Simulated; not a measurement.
**Al₂H₂ (singlet): RKS PBE0, RPA-PBE over a scan of the distance Al1–H3, 6-31G**

Aim: run Al₂H₂ (singlet) with these functionals over a scan of the distance Al1–H3, and hold them against the top wave-function level at the same points.

The runs use an electronic-structure code, Gaussian basis; 6-31G, all electrons in the functionals, frozen cores in the correlation of double hybrids and RPA.

The runs, in order: RKS PBE0, RPA-PBE, at 1.292 Å; 1.494 Å; 1.622 Å; 1.747 Å; 1.962 Å; 2.206 Å; 2.603 Å; 3.065 Å; 3.533 Å; 4.462 Å; 5.386 Å.

20 further runs of the same task are left out: 13 that didn't finish, 7 set aside as unsound or not needed.

### 1 What is computed

The geometry derives from a PBE0/def2-TZVP stationary point (not a proven minimum). One bond is set to the value named and the two fragments are kept rigid.

4 atoms, charge 0, spin multiplicity 1.

Atoms are counted from 1 here; the program's logs count them from 0.

Bond lengths: Al1–Al2 2.635 Å, Al1–H3 1.622 Å, Al2–H4 1.622 Å. Angles: Al2–Al1–H3 120.2°, Al1–Al2–H4 120.2°.

No dispersion term is added.

The geometry shown and the zero of energy belong to the point 1.622 Å. The yardstick, FCI, and other wave-function levels (R restricted, U unrestricted, valence and pair active spaces) come from earlier runs.

### 2 RKS PBE0, 1.292 Å

Contents of in.yaml:

```yaml
crystal:
  periodic: [false, false, false]
  atoms:
    - {symbol: Al, position_ang: [0.000000, -0.148747, 1.311961]}
    - {symbol: Al, position_ang: [0.000000, 0.158261, -1.304817]}
    - {symbol: H, position_ang: [0.000000, 0.884442, 2.087709]}
    - {symbol: H, position_ang: [0.000000, -1.139141, -2.278944]}
basis:
  gaussian: {orbitals: 6-31G}
hamiltonian: {xc: {name: PBE0}}
```

On the command line:

```sh
> dft run in.yaml --threads 1 --pin off --events-out ev --progress --plain --max-ram 2393MiB
```

The program printed:

```text
Functional definition: PBE0
  name "PBE0"
  cite "Adamo & Barone, J. Chem. Phys. 110, 6158 (1999) doi:10.1063/1.478522"
  cite "Perdew, Burke & Ernzerhof, Phys. Rev. Lett. 77, 3865 (1996) doi:10.1103/PhysRevLett.77.3865"
  parent pbe
  parameter a = 0.25
  parameter kappa = 0.804
  parameter beta = 0.06672455060314922
  exchange = (1 - a)*pbe_x(kappa = kappa, mu = beta*pi^2/3) + a*exact_x
  correlation = pbe_c(beta = beta)
340 factors; integrals over basis functions are off by at most 1.5e-4 eV
mean field evaluation 1: about -13214.8277 eV, gradient 9.1e0 eV
mean field evaluation 2: about -13215.1597 eV, gradient 3.5e0 eV
mean field evaluation 4: about -13215.2198 eV, gradient 5.8e-1 eV
mean field evaluation 8: about -13215.2189 eV, gradient 1.5e-3 eV
mean field -13215.21887222 eV, -485.6503359569 hartree, gradient 5.1e-5 eV, S^2 0.000000; 0 other end points of the search recorded, 0 dependent functions left out
reference -13215.21890173 eV, -485.6503370415 hartree; 14, 14 occupied and 16, 16 virtual orbitals, 340 factors
Total energy: -13215.21890173 eV, -485.6503370415 hartree
```

Wall time 0.57 s (1 thread of Arm Neoverse V1, shared host).

### 3 RKS PBE0, 1.494 Å

Contents of in.yaml:

```yaml
crystal:
  periodic: [false, false, false]
  atoms:
    - {symbol: Al, position_ang: [0.000000, -0.151655, 1.309777]}
    - {symbol: Al, position_ang: [0.000000, 0.155353, -1.307001]}
    - {symbol: H, position_ang: [0.000000, 1.043069, 2.206811]}
    - {symbol: H, position_ang: [0.000000, -1.142049, -2.281128]}
basis:
  gaussian: {orbitals: 6-31G}
hamiltonian: {xc: {name: PBE0}}
```

The command is unchanged.

The program printed:

```text
Functional definition: PBE0
  name "PBE0"
  cite "Adamo & Barone, J. Chem. Phys. 110, 6158 (1999) doi:10.1063/1.478522"
  cite "Perdew, Burke & Ernzerhof, Phys. Rev. Lett. 77, 3865 (1996) doi:10.1103/PhysRevLett.77.3865"
  parent pbe
  parameter a = 0.25
  parameter kappa = 0.804
  parameter beta = 0.06672455060314922
  exchange = (1 - a)*pbe_x(kappa = kappa, mu = beta*pi^2/3) + a*exact_x
  correlation = pbe_c(beta = beta)
340 factors; integrals over basis functions are off by at most 1.5e-4 eV
mean field evaluation 1: about -13215.8308 eV, gradient 8.7e0 eV
mean field evaluation 2: about -13216.1414 eV, gradient 3.6e0 eV
mean field evaluation 4: about -13216.2099 eV, gradient 2.2e-1 eV
mean field evaluation 8: about -13216.2067 eV, gradient 6.5e-3 eV
mean field -13216.20667292 eV, -485.6866369633 hartree, gradient 1.3e-5 eV, S^2 0.000000; 0 other end points of the search recorded, 0 dependent functions left out
reference -13216.20670302 eV, -485.6866380693 hartree; 14, 14 occupied and 16, 16 virtual orbitals, 340 factors
Total energy: -13216.20670302 eV, -485.6866380693 hartree
```

Wall time 0.63 s (1 thread of Arm Neoverse V1, shared host).

### 4 RKS PBE0, 1.622 Å

Contents of in.yaml:

```yaml
crystal:
  periodic: [false, false, false]
  atoms:
    - {symbol: Al, position_ang: [0.000000, -0.153504, 1.308389]}
    - {symbol: Al, position_ang: [0.000000, 0.153504, -1.308389]}
    - {symbol: H, position_ang: [0.000000, 1.143898, 2.282516]}
    - {symbol: H, position_ang: [0.000000, -1.143898, -2.282516]}
basis:
  gaussian: {orbitals: 6-31G}
hamiltonian: {xc: {name: PBE0}}
```

Same command.

The program printed:

```text
Functional definition: PBE0
  name "PBE0"
  cite "Adamo & Barone, J. Chem. Phys. 110, 6158 (1999) doi:10.1063/1.478522"
  cite "Perdew, Burke & Ernzerhof, Phys. Rev. Lett. 77, 3865 (1996) doi:10.1103/PhysRevLett.77.3865"
  parent pbe
  parameter a = 0.25
  parameter kappa = 0.804
  parameter beta = 0.06672455060314922
  exchange = (1 - a)*pbe_x(kappa = kappa, mu = beta*pi^2/3) + a*exact_x
  correlation = pbe_c(beta = beta)
340 factors; integrals over basis functions are off by at most 1.5e-4 eV
mean field evaluation 1: about -13215.9823 eV, gradient 8.7e0 eV
mean field evaluation 2: about -13216.2875 eV, gradient 4.0e0 eV
mean field evaluation 4: about -13216.3729 eV, gradient 6.1e-2 eV
mean field evaluation 8: about -13216.3692 eV, gradient 7.6e-4 eV
mean field -13216.36924441 eV, -485.6926113551 hartree, gradient 3.7e-6 eV, S^2 0.000000; 0 other end points of the search recorded, 0 dependent functions left out
reference -13216.36927435 eV, -485.6926124554 hartree; 14, 14 occupied and 16, 16 virtual orbitals, 340 factors
Total energy: -13216.36927435 eV, -485.6926124554 hartree
```

It took 0.57 s on 1 thread of Arm Neoverse V1, shared host.

### 5 RKS PBE0, 1.747 Å

Contents of in.yaml:

```yaml
crystal:
  periodic: [false, false, false]
  atoms:
    - {symbol: Al, position_ang: [0.000000, -0.155298, 1.307042]}
    - {symbol: Al, position_ang: [0.000000, 0.151710, -1.309736]}
    - {symbol: H, position_ang: [0.000000, 1.241746, 2.355983]}
    - {symbol: H, position_ang: [0.000000, -1.145692, -2.283863]}
basis:
  gaussian: {orbitals: 6-31G}
hamiltonian: {xc: {name: PBE0}}
```

The command is unchanged.

The program printed:

```text
Functional definition: PBE0
  name "PBE0"
  cite "Adamo & Barone, J. Chem. Phys. 110, 6158 (1999) doi:10.1063/1.478522"
  cite "Perdew, Burke & Ernzerhof, Phys. Rev. Lett. 77, 3865 (1996) doi:10.1103/PhysRevLett.77.3865"
  parent pbe
  parameter a = 0.25
  parameter kappa = 0.804
  parameter beta = 0.06672455060314922
  exchange = (1 - a)*pbe_x(kappa = kappa, mu = beta*pi^2/3) + a*exact_x
  correlation = pbe_c(beta = beta)
340 factors; integrals over basis functions are off by at most 1.5e-4 eV
mean field evaluation 1: about -13215.9193 eV, gradient 8.8e0 eV
mean field evaluation 2: about -13216.2220 eV, gradient 4.5e0 eV
mean field evaluation 4: about -13216.3376 eV, gradient 9.0e-2 eV
mean field evaluation 8: about -13216.3340 eV, gradient 3.4e-3 eV
mean field -13216.33395394 eV, -485.6913144544 hartree, gradient 1.9e-5 eV, S^2 0.000000; 0 other end points of the search recorded, 0 dependent functions left out
reference -13216.33398382 eV, -485.6913155524 hartree; 14, 14 occupied and 16, 16 virtual orbitals, 340 factors
Total energy: -13216.33398382 eV, -485.6913155524 hartree
```

It took 0.6 s on 1 thread of Arm Neoverse V1, shared host.

From 1.622 Å: +3.4 kJ/mol.

### 6 RKS PBE0, 1.962 Å

Contents of in.yaml:

```yaml
crystal:
  periodic: [false, false, false]
  atoms:
    - {symbol: Al, position_ang: [0.000000, -0.158394, 1.304718]}
    - {symbol: Al, position_ang: [0.000000, 0.148614, -1.312060]}
    - {symbol: H, position_ang: [0.000000, 1.410582, 2.482750]}
    - {symbol: H, position_ang: [0.000000, -1.148788, -2.286187]}
basis:
  gaussian: {orbitals: 6-31G}
hamiltonian: {xc: {name: PBE0}}
```

Launched as before.

The program printed:

```text
Functional definition: PBE0
  name "PBE0"
  cite "Adamo & Barone, J. Chem. Phys. 110, 6158 (1999) doi:10.1063/1.478522"
  cite "Perdew, Burke & Ernzerhof, Phys. Rev. Lett. 77, 3865 (1996) doi:10.1103/PhysRevLett.77.3865"
  parent pbe
  parameter a = 0.25
  parameter kappa = 0.804
  parameter beta = 0.06672455060314922
  exchange = (1 - a)*pbe_x(kappa = kappa, mu = beta*pi^2/3) + a*exact_x
  correlation = pbe_c(beta = beta)
340 factors; integrals over basis functions are off by at most 1.5e-4 eV
mean field evaluation 1: about -13215.5197 eV, gradient 9.3e0 eV
mean field evaluation 2: about -13215.7926 eV, gradient 6.1e0 eV
mean field evaluation 4: about -13216.0327 eV, gradient 1.5e-1 eV
mean field evaluation 8: about -13216.0295 eV, gradient 3.2e-3 eV
mean field -13216.02947758 eV, -485.6801251545 hartree, gradient 4.2e-5 eV, S^2 0.000000; 0 other end points of the search recorded, 0 dependent functions left out
reference -13216.02950765 eV, -485.6801262597 hartree; 14, 14 occupied and 16, 16 virtual orbitals, 340 factors
Total energy: -13216.02950765 eV, -485.6801262597 hartree
```

It took 0.57 s on 1 thread of Arm Neoverse V1, shared host.

From 1.622 Å: +32.8 kJ/mol.

### 7 RKS PBE0, 2.206 Å

Contents of in.yaml:

```yaml
crystal:
  periodic: [false, false, false]
  atoms:
    - {symbol: Al, position_ang: [0.000000, -0.161907, 1.302080]}
    - {symbol: Al, position_ang: [0.000000, 0.145101, -1.314698]}
    - {symbol: H, position_ang: [0.000000, 1.602191, 2.626615]}
    - {symbol: H, position_ang: [0.000000, -1.152301, -2.288825]}
basis:
  gaussian: {orbitals: 6-31G}
hamiltonian: {xc: {name: PBE0}}
```

Same command.

The program printed:

```text
Functional definition: PBE0
  name "PBE0"
  cite "Adamo & Barone, J. Chem. Phys. 110, 6158 (1999) doi:10.1063/1.478522"
  cite "Perdew, Burke & Ernzerhof, Phys. Rev. Lett. 77, 3865 (1996) doi:10.1103/PhysRevLett.77.3865"
  parent pbe
  parameter a = 0.25
  parameter kappa = 0.804
  parameter beta = 0.06672455060314922
  exchange = (1 - a)*pbe_x(kappa = kappa, mu = beta*pi^2/3) + a*exact_x
  correlation = pbe_c(beta = beta)
340 factors; integrals over basis functions are off by at most 1.5e-4 eV
mean field evaluation 1: about -13214.8153 eV, gradient 1.0e1 eV
mean field evaluation 2: about -13214.8520 eV, gradient 9.5e0 eV
mean field evaluation 4: about -13215.5271 eV, gradient 4.9e-1 eV
mean field evaluation 8: about -13215.5261 eV, gradient 3.6e-3 eV
mean field -13215.52611897 eV, -485.6616270667 hartree, gradient 7.2e-5 eV, S^2 0.000000; 0 other end points of the search recorded, 0 dependent functions left out
reference -13215.52614903 eV, -485.6616281716 hartree; 14, 14 occupied and 16, 16 virtual orbitals, 340 factors
Total energy: -13215.52614903 eV, -485.6616281716 hartree
```

Run time: 0.57 s. Hardware: 1 thread of Arm Neoverse V1, shared host.

From 1.622 Å: +81.3 kJ/mol.

### 8 RKS PBE0, 2.603 Å

Contents of in.yaml:

```yaml
crystal:
  periodic: [false, false, false]
  atoms:
    - {symbol: Al, position_ang: [0.000000, -0.167624, 1.297788]}
    - {symbol: Al, position_ang: [0.000000, 0.139384, -1.318990]}
    - {symbol: H, position_ang: [0.000000, 1.913948, 2.860692]}
    - {symbol: H, position_ang: [0.000000, -1.158018, -2.293117]}
basis:
  gaussian: {orbitals: 6-31G}
hamiltonian: {xc: {name: PBE0}}
```

The command is unchanged.

The program printed:

```text
Functional definition: PBE0
  name "PBE0"
  cite "Adamo & Barone, J. Chem. Phys. 110, 6158 (1999) doi:10.1063/1.478522"
  cite "Perdew, Burke & Ernzerhof, Phys. Rev. Lett. 77, 3865 (1996) doi:10.1103/PhysRevLett.77.3865"
  parent pbe
  parameter a = 0.25
  parameter kappa = 0.804
  parameter beta = 0.06672455060314922
  exchange = (1 - a)*pbe_x(kappa = kappa, mu = beta*pi^2/3) + a*exact_x
  correlation = pbe_c(beta = beta)
340 factors; integrals over basis functions are off by at most 1.7e-4 eV
mean field evaluation 1: about -13213.3738 eV, gradient 1.3e1 eV
mean field evaluation 2: about -13210.7881 eV, gradient 1.8e1 eV
mean field evaluation 4: about -13214.6338 eV, gradient 2.1e0 eV
mean field evaluation 8: about -13214.6693 eV, gradient 1.4e-2 eV
mean field evaluation 16: about -13214.6693 eV, gradient 2.2e-5 eV
mean field -13214.66927914 eV, -485.6301387839 hartree, gradient 2.2e-5 eV, S^2 0.000000; 0 other end points of the search recorded, 0 dependent functions left out
reference -13214.66930914 eV, -485.6301398863 hartree; 14, 14 occupied and 16, 16 virtual orbitals, 340 factors
Total energy: -13214.66930914 eV, -485.6301398863 hartree
```

Run time: 0.63 s. Hardware: 1 thread of Arm Neoverse V1, shared host.

From 1.622 Å: +164.0 kJ/mol.

### 9 RKS PBE0, 3.065 Å

Contents of in.yaml:

```yaml
crystal:
  periodic: [false, false, false]
  atoms:
    - {symbol: Al, position_ang: [0.000000, -0.174276, 1.292793]}
    - {symbol: Al, position_ang: [0.000000, 0.132732, -1.323985]}
    - {symbol: H, position_ang: [0.000000, 2.276749, 3.133093]}
    - {symbol: H, position_ang: [0.000000, -1.164670, -2.298112]}
basis:
  gaussian: {orbitals: 6-31G}
hamiltonian: {xc: {name: PBE0}}
```

Same command.

The program printed:

```text
Functional definition: PBE0
  name "PBE0"
  cite "Adamo & Barone, J. Chem. Phys. 110, 6158 (1999) doi:10.1063/1.478522"
  cite "Perdew, Burke & Ernzerhof, Phys. Rev. Lett. 77, 3865 (1996) doi:10.1103/PhysRevLett.77.3865"
  parent pbe
  parameter a = 0.25
  parameter kappa = 0.804
  parameter beta = 0.06672455060314922
  exchange = (1 - a)*pbe_x(kappa = kappa, mu = beta*pi^2/3) + a*exact_x
  correlation = pbe_c(beta = beta)
340 factors; integrals over basis functions are off by at most 2.0e-4 eV
mean field evaluation 1: about -13211.5454 eV, gradient 1.5e1 eV
mean field evaluation 2: about -13203.4566 eV, gradient 2.0e1 eV
mean field evaluation 4: about -13213.4752 eV, gradient 6.2e0 eV
mean field evaluation 8: about -13213.8237 eV, gradient 3.7e-1 eV
mean field evaluation 16: about -13213.8211 eV, gradient 2.7e-5 eV
mean field -13213.82110766 eV, -485.5989690568 hartree, gradient 2.7e-5 eV, S^2 0.000000; 0 other end points of the search recorded, 0 dependent functions left out
reference -13213.82113725 eV, -485.5989701443 hartree; 14, 14 occupied and 16, 16 virtual orbitals, 340 factors
Total energy: -13213.82113725 eV, -485.5989701443 hartree
```

Wall time 0.63 s (1 thread of Arm Neoverse V1, shared host).

From 1.622 Å: +245.9 kJ/mol.

### 10 RKS PBE0, 3.533 Å

Contents of in.yaml:

```yaml
crystal:
  periodic: [false, false, false]
  atoms:
    - {symbol: Al, position_ang: [0.000000, -0.181014, 1.287733]}
    - {symbol: Al, position_ang: [0.000000, 0.125994, -1.329045]}
    - {symbol: H, position_ang: [0.000000, 2.644261, 3.409032]}
    - {symbol: H, position_ang: [0.000000, -1.171408, -2.303172]}
basis:
  gaussian: {orbitals: 6-31G}
hamiltonian: {xc: {name: PBE0}}
```

Same command.

The program printed:

```text
Functional definition: PBE0
  name "PBE0"
  cite "Adamo & Barone, J. Chem. Phys. 110, 6158 (1999) doi:10.1063/1.478522"
  cite "Perdew, Burke & Ernzerhof, Phys. Rev. Lett. 77, 3865 (1996) doi:10.1103/PhysRevLett.77.3865"
  parent pbe
  parameter a = 0.25
  parameter kappa = 0.804
  parameter beta = 0.06672455060314922
  exchange = (1 - a)*pbe_x(kappa = kappa, mu = beta*pi^2/3) + a*exact_x
  correlation = pbe_c(beta = beta)
341 factors; integrals over basis functions are off by at most 2.0e-4 eV
mean field evaluation 1: about -13209.9457 eV, gradient 1.7e1 eV
mean field evaluation 2: about -13200.9530 eV, gradient 1.8e1 eV
mean field evaluation 4: about -13211.7316 eV, gradient 1.1e1 eV
mean field evaluation 8: about -13213.1769 eV, gradient 6.6e-1 eV
mean field evaluation 16: about -13213.1769 eV, gradient 1.2e-4 eV
mean field -13213.17686789 eV, -485.5752936819 hartree, gradient 4.6e-5 eV, S^2 0.000000; 1 other end points of the search recorded, 0 dependent functions left out
reference -13213.17689848 eV, -485.5752948062 hartree; 14, 14 occupied and 16, 16 virtual orbitals, 341 factors
Total energy: -13213.17689848 eV, -485.5752948062 hartree
```

Run time: 0.72 s. Hardware: 1 thread of Arm Neoverse V1, shared host.

From 1.622 Å: +308.0 kJ/mol.

### 11 RKS PBE0, 4.462 Å

Contents of in.yaml:

```yaml
crystal:
  periodic: [false, false, false]
  atoms:
    - {symbol: Al, position_ang: [0.000000, -0.194391, 1.277690]}
    - {symbol: Al, position_ang: [0.000000, 0.112617, -1.339088]}
    - {symbol: H, position_ang: [0.000000, 3.373789, 3.956783]}
    - {symbol: H, position_ang: [0.000000, -1.184785, -2.313215]}
basis:
  gaussian: {orbitals: 6-31G}
hamiltonian: {xc: {name: PBE0}}
```

Launched as before.

The program printed:

```text
Functional definition: PBE0
  name "PBE0"
  cite "Adamo & Barone, J. Chem. Phys. 110, 6158 (1999) doi:10.1063/1.478522"
  cite "Perdew, Burke & Ernzerhof, Phys. Rev. Lett. 77, 3865 (1996) doi:10.1103/PhysRevLett.77.3865"
  parent pbe
  parameter a = 0.25
  parameter kappa = 0.804
  parameter beta = 0.06672455060314922
  exchange = (1 - a)*pbe_x(kappa = kappa, mu = beta*pi^2/3) + a*exact_x
  correlation = pbe_c(beta = beta)
341 factors; integrals over basis functions are off by at most 1.5e-4 eV
mean field evaluation 1: about -13208.1162 eV, gradient 1.7e1 eV
mean field evaluation 2: about -13200.8548 eV, gradient 1.7e1 eV
mean field evaluation 4: about -13212.1041 eV, gradient 5.6e0 eV
mean field evaluation 8: about -13212.1039 eV, gradient 5.6e0 eV
mean field evaluation 16: about -13212.4060 eV, gradient 2.0e-5 eV
mean field -13212.40602754 eV, -485.5469658215 hartree, gradient 2.0e-5 eV, S^2 0.000000; 1 other end points of the search recorded, 0 dependent functions left out
reference -13212.40605722 eV, -485.5469669125 hartree; 14, 14 occupied and 16, 16 virtual orbitals, 341 factors
Total energy: -13212.40605722 eV, -485.5469669125 hartree
```

It took 0.84 s on 1 thread of Arm Neoverse V1, shared host.

From 1.622 Å: +382.4 kJ/mol.

### 12 RKS PBE0, 5.386 Å

Contents of in.yaml:

```yaml
crystal:
  periodic: [false, false, false]
  atoms:
    - {symbol: Al, position_ang: [0.000000, -0.207695, 1.267700]}
    - {symbol: Al, position_ang: [0.000000, 0.099313, -1.349078]}
    - {symbol: H, position_ang: [0.000000, 4.099390, 4.501585]}
    - {symbol: H, position_ang: [0.000000, -1.198089, -2.323205]}
basis:
  gaussian: {orbitals: 6-31G}
hamiltonian: {xc: {name: PBE0}}
```

Launched as before.

The program printed, shortened:

```text
Functional definition: PBE0
  name "PBE0"
  cite "Adamo & Barone, J. Chem. Phys. 110, 6158 (1999) doi:10.1063/1.478522"
  cite "Perdew, Burke & Ernzerhof, Phys. Rev. Lett. 77, 3865 (1996) doi:10.1103/PhysRevLett.77.3865"
  parent pbe
[...]
340 factors; integrals over basis functions are off by at most 1.8e-4 eV
[...]
mean field -13212.04871543 eV, -485.5338348438 hartree, gradient 7.2e-6 eV, S^2 0.000000; 1 other end points of the search recorded, 0 dependent functions left out
reference -13212.04874606 eV, -485.5338359693 hartree; 14, 14 occupied and 16, 16 virtual orbitals, 340 factors
Total energy: -13212.04874606 eV, -485.5338359693 hartree
```

It took 1.1 s on 1 thread of Arm Neoverse V1, shared host.

From 1.622 Å: +416.9 kJ/mol.

### 13 RPA-PBE, 1.292 Å

Contents of in.yaml:

```yaml
crystal:
  periodic: [false, false, false]
  atoms:
    - {symbol: Al, position_ang: [0.000000, -0.148747, 1.311961]}
    - {symbol: Al, position_ang: [0.000000, 0.158261, -1.304817]}
    - {symbol: H, position_ang: [0.000000, 0.884442, 2.087709]}
    - {symbol: H, position_ang: [0.000000, -1.139141, -2.278944]}
basis:
  gaussian: {orbitals: 6-31G}
magnetization: {spin_polarized: true, initial_magnetization: 0}
hamiltonian: {xc: {name: PBE}}
correlation: {method: rpa, electrons: outside_noble_gas}
```

Launched as before.

The program printed, shortened:

```text
Functional definition: PBE
  name "PBE"
  cite "Perdew, Burke & Ernzerhof, Phys. Rev. Lett. 77, 3865 (1996) doi:10.1103/PhysRevLett.77.3865"
  parent pbe
[...]
340 factors; integrals over basis functions are off by at most 1.5e-4 eV
[...]
mean field -13214.02267481 eV, -485.6063765128 hartree, gradient 7.6e-7 eV, S^2 0.000000; 8 other end points of the search recorded, 0 dependent functions left out
10 core orbitals not correlated: weight in the atoms' cores, before any rotation towards them, 1.000 or more for the frozen orbitals, at most 0.000 for the correlated occupied ones
reference -13192.11888037 eV, -484.8014269144 hartree; 4, 4 occupied and 16, 16 virtual orbitals, 340 factors
Total energy: -13196.73567698 eV, -484.9710910603 hartree
```

It took 4.5 s on 1 thread of Arm Neoverse V1, shared host.

From the report: ⟨S²⟩ of the determinant 0.000 (pure singlet: 0.00).

### 14 RPA-PBE, 1.494 Å

Contents of in.yaml:

```yaml
crystal:
  periodic: [false, false, false]
  atoms:
    - {symbol: Al, position_ang: [0.000000, -0.151655, 1.309777]}
    - {symbol: Al, position_ang: [0.000000, 0.155353, -1.307001]}
    - {symbol: H, position_ang: [0.000000, 1.043069, 2.206811]}
    - {symbol: H, position_ang: [0.000000, -1.142049, -2.281128]}
basis:
  gaussian: {orbitals: 6-31G}
magnetization: {spin_polarized: true, initial_magnetization: 0}
hamiltonian: {xc: {name: PBE}}
correlation: {method: rpa, electrons: outside_noble_gas}
```

Same command.

The program printed, shortened:

```text
Functional definition: PBE
  name "PBE"
  cite "Perdew, Burke & Ernzerhof, Phys. Rev. Lett. 77, 3865 (1996) doi:10.1103/PhysRevLett.77.3865"
  parent pbe
[...]
340 factors; integrals over basis functions are off by at most 1.5e-4 eV
[...]
mean field -13215.02468741 eV, -485.6431997968 hartree, gradient 6.2e-6 eV, S^2 0.000000; 8 other end points of the search recorded, 0 dependent functions left out
10 core orbitals not correlated: weight in the atoms' cores, before any rotation towards them, 1.000 or more for the frozen orbitals, at most 0.000 for the correlated occupied ones
reference -13193.10320081 eV, -484.8376000231 hartree; 4, 4 occupied and 16, 16 virtual orbitals, 340 factors
Total energy: -13197.76126572 eV, -485.0087807512 hartree
```

Run time: 4.2 s. Hardware: 1 thread of Arm Neoverse V1, shared host.

From the report: ⟨S²⟩ of the determinant 0.000 (pure singlet: 0.00).

[end of part 1 of 2]
